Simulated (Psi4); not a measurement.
C2H3O2 (SMILES [CH2-]OC=O), charge -1, singlet, at the geometry of the source list (a gas-phase anion, which may not be bound at this level); WB97X/STO-3G (Psi4).

Psi4 was given this input:
```
memory 2 GB

molecule {
-1 1
  C    -1.05528800   -0.06733800    0.00000000
  O    -0.83509800   -1.26168100    0.00000000
  O    -0.12407900    0.90336900    0.00000000
  H    -2.05243900    0.39112600    0.00000000
  C     1.23282000    0.41381500    0.00000000
  H     1.41704200   -0.18964400    0.88939700
  H     1.41704200   -0.18964400   -0.88939700
}

set basis sto-3g
set scf_type pk
set puream true
set d_convergence 1e-8
set dft_radial_points 99
set dft_spherical_points 590

energy('wb97x')
print_variables()
```

What the program printed (banner, timings and long lists left out):

```
   => Loading Basis Set <=

    Name: STO-3G
    Role: ORBITAL
    Keyword: BASIS

         ---------------------------------------------------------
                                   SCF
               by Justin Turney, Rob Parrish, Andy Simmonett
                          and Daniel G. A. Smith
                              RKS Reference
         ---------------------------------------------------------

  ==> Geometry <==

    Molecular point group: cs
    Full point group: Cs

    Geometry (in Angstrom), charge = -1, multiplicity = 1:

       Center              X                  Y                   Z               Mass
    ------------   -----------------  -----------------  -----------------  -----------------
         C           -0.844762442034    -0.040877607178     0.000000000000    12.000000000000
         O           -0.624572442034    -1.235220607178     0.000000000000    15.994914619570
         O            0.086446557966     0.929829392822     0.000000000000    15.994914619570
         H           -1.841913442034     0.417586392822     0.000000000000     1.007825032230
         C            1.443345557966     0.440275392822     0.000000000000    12.000000000000
         H            1.627567557966    -0.163183607178     0.889397000000     1.007825032230
         H            1.627567557966    -0.163183607178    -0.889397000000     1.007825032230

  Running in cs symmetry.

  Rotational constants: A =      0.65832  B =      0.25134  C =      0.18838 [cm^-1]
  Rotational constants: A =  19735.95842  B =   7534.99046  C =   5647.38035 [MHz]
  Nuclear repulsion =  114.081714506359233

  Charge       = -1
  Multiplicity = 1
  Electrons    = 32
  Nalpha       = 16
  Nbeta        = 16

  ==> Algorithm <==

  SCF Algorithm Type is PK.
  DIIS enabled.
  MOM disabled.
  Fractional occupation disabled.
  Guess Type is SAD.
  Energy threshold   = 1.00e-06
  Density threshold  = 1.00e-08
  Integral threshold = 1.00e-12

  ==> Primary Basis <==

  Basis Set: STO-3G
    Blend: STO-3G
    Number of shells: 15
    Number of basis functions: 23
    Number of Cartesian functions: 23
    Spherical Harmonics?: true
    Max angular momentum: 1

  ==> DFT Potential <==

   => LibXC <=

    Version 7.1.2
    S. Lehtola, C. Steigemann, M. J. T. Oliveira, and M. A. L. Marques,  SoftwareX 7, 1–5 (2018) (10.1016/j.softx.2017.11.002)

   => Composite Functional: WB97X <=

    wB97X Hyb-GGA Exchange-Correlation Functional

    J.-D. Chai and M. Head-Gordon,  J. Chem. Phys. 128, 084106 (2008) (10.1063/1.2834918)

    Deriv               =              1
    GGA                 =           TRUE
    Meta                =          FALSE

    Exchange Hybrid     =           TRUE
    MP2 Hybrid          =          FALSE

   => Exchange-Correlation Functionals <=

    1.0000   wB97X range-separated functional

   => Exact (HF) Exchange <=

    0.8423            HF,LR [omega = 0.3000]
    0.1577               HF

   => LibXC Density Thresholds  <==

    XC_HYB_GGA_XC_WB97X:  1.00E-14

   => Molecular Quadrature <=

    Radial Scheme          =       TREUTLER
    Pruning Scheme         =           NONE
    Nuclear Scheme         =       TREUTLER

    Blocking Scheme        =         OCTREE
    BS radius alpha        =              1
    Pruning alpha          =              1
    Radial Points          =             99
    Spherical Points       =            590
    Total Points           =         384240
    Total Blocks           =           2825
    Max Points             =            256
    Max Functions          =             23
    Weights Tolerance      =       1.00E-15

  ==> Integral Setup <==

  Using in-core PK algorithm.
   Calculation information:
      Number of atoms:                   7
      Number of AO shells:              15
      Number of primitives:             45
      Number of atomic orbitals:        23
      Number of basis functions:        23

      Integral cutoff                 1.00e-12
      Number of threads:                 1

  Performing in-core PK
  Using 114678 doubles for integral storage.
  We computed 6893 shell quartets total.
  Whereas there are 7260 unique shell quartets.

  Computing range-separated integrals for PK
  We computed 6893 wK shell quartets total.
  Whereas there are 7260 wK unique shell quartets.

  ==> DiskJK: Disk-Based J/K Matrices <==

    J tasked:                  Yes
    K tasked:                  Yes
    wK tasked:                 Yes
    Omega:               3.000E-01
    Schwarz Cutoff:          1E-12

  Minimum eigenvalue in the overlap matrix is 2.4331972643E-01.
  Reciprocal condition number of the overlap matrix is 1.1629766342E-01.
    Using symmetric orthogonalization.

  ==> Pre-Iterations <==

  SCF Guess: Superposition of Atomic Densities via on-the-fly atomic UHF (no occupation information).

   -------------------------
    Irrep   Nso     Nmo
   -------------------------
     A'        18      18
     A"         5       5
   -------------------------
    Total      23      23
   -------------------------

  ==> Iterations <==

                        Total Energy        Delta E     RMS |[F,P]|

   @RKS iter SAD:  -223.18047097416243   -2.23180e+02   0.00000e+00
   @RKS iter   1:  -224.98098039473382   -1.80051e+00   2.57592e-02 DIIS/ADIIS
   @RKS iter   2:  -225.00865999501565   -2.76796e-02   2.72750e-02 DIIS/ADIIS
   @RKS iter   3:  -225.13359888632726   -1.24939e-01   5.22593e-03 DIIS/ADIIS
   @RKS iter   4:  -225.13878135795338   -5.18247e-03   1.55507e-03 DIIS/ADIIS
   @RKS iter   5:  -225.13927912544722   -4.97767e-04   2.22838e-04 DIIS/ADIIS
   @RKS iter   6:  -225.13929162785499   -1.25024e-05   3.11899e-05 DIIS
   @RKS iter   7:  -225.13929219422420   -5.66369e-07   9.38645e-06 DIIS
   @RKS iter   8:  -225.13929222088683   -2.66626e-08   1.51412e-06 DIIS
   @RKS iter   9:  -225.13929222180820   -9.21375e-10   2.36501e-07 DIIS
   @RKS iter  10:  -225.13929222183526   -2.70575e-11   2.41215e-08 DIIS
   @RKS iter  11:  -225.13929222183563   -3.69482e-13   3.27224e-09 DIIS
  Energy and wave function converged.

  ==> Post-Iterations <==

   Electrons on quadrature grid:
      Ntotal   =   32.0000012665 ; deviation = 1.267e-06

    Orbital Energies [Eh]
    ---------------------

    Doubly Occupied:

       1Ap   -18.710759     2Ap   -18.667864     3Ap    -9.935847
       4Ap    -9.578063     5Ap    -0.905511     6Ap    -0.812779
       7Ap    -0.474420     8Ap    -0.353275     9Ap    -0.276542
       1App   -0.236196    10Ap    -0.216208     2App   -0.126278
      11Ap    -0.083295    12Ap    -0.019571     3App   -0.006999
      13Ap     0.195840

    Virtual:

       4App    0.461612    14Ap     0.726477    15Ap     0.809631
      16Ap     0.847067    17Ap     0.946354     5App    0.969802
      18Ap     1.039435

    Final Occupation by Irrep:
             Ap   App
    DOCC [    13,    3 ]
    NA   [    13,    3 ]
    NB   [    13,    3 ]

  @RKS Final Energy:  -225.13929222183563

   => Energetics <=

    Nuclear Repulsion Energy =            114.0817145063592335
    One-Electron Energy =                -544.0782927783524201
    Two-Electron Energy =                 225.7837519032136981
    DFT Exchange-Correlation Energy =     -20.9264658530561256
    Empirical Dispersion Energy =           0.0000000000000000
    VV10 Nonlocal Energy =                  0.0000000000000000
    Total Energy =                       -225.1392922218356318

Computation Completed

Properties will be evaluated at   0.000000,   0.000000,   0.000000 [a0]

Properties computed using the SCF density matrix

 Multipole Moments:

 ------------------------------------------------------------------------------------
     Multipole            Electronic (a.u.)      Nuclear  (a.u.)        Total (a.u.)
 ------------------------------------------------------------------------------------

 L = 1.  Multiply by 2.5417464519 to convert [e a0] to [Debye]
 Dipole X            :         -3.2148664            1.3222665           -1.8925999
 Dipole Y            :         -0.5247841            0.0840478           -0.4407363
 Dipole Z            :          0.0000000            0.0000000            0.0000000
 Magnitude           :                                                    1.9432403

 ------------------------------------------------------------------------------------

  Variable Map:
  ----------------------------------------------------------------------------
  "CURRENT ENERGY"              =>    -225.139292221836
  "CURRENT REFERENCE ENERGY"    =>    -225.139292221836
  "DD SOLVATION ENERGY"         =>       0.000000000000
  "DFT FUNCTIONAL TOTAL ENERGY" =>    -225.139292221836
  "DFT TOTAL ENERGY"            =>    -225.139292221836
  "DFT VV10 ENERGY"             =>       0.000000000000
  "DFT XC ENERGY"               =>     -20.926465853056
  "GRID ELECTRONS ALPHA"        =>      16.000000633266
  "GRID ELECTRONS BETA"         =>      16.000000633266
  "GRID ELECTRONS TOTAL"        =>      32.000001266531
  "NUCLEAR REPULSION ENERGY"    =>     114.081714506359
  "ONE-ELECTRON ENERGY"         =>    -544.078292778352
  "PCM POLARIZATION ENERGY"     =>       0.000000000000
  "PE ENERGY"                   =>       0.000000000000
  "SCF ITERATION ENERGY"        =>    -225.139292221836
  "SCF ITERATIONS"              =>      11.000000000000
  "SCF TOTAL ENERGY"            =>    -225.139292221836
  "TWO-ELECTRON ENERGY"         =>     225.783751903214
  "XC GRID RADIAL POINTS"       =>      99.000000000000
  "XC GRID SPHERICAL POINTS"    =>     590.000000000000
  "XC GRID TOTAL POINTS"        =>  384240.000000000000

  Array Variable Map:
  ----------------------------------------------------------------------------
  "CURRENT DIPOLE"              =>      -1.892599902397 ... 0.000000000000 1 by 3
  "SCF DIPOLE"                  =>      -1.892599902397 ... 0.000000000000 1 by 3
  "SCF TOTAL ENERGIES"          =>    -223.180470974162 ... -225.139292221836 1 by 12
```
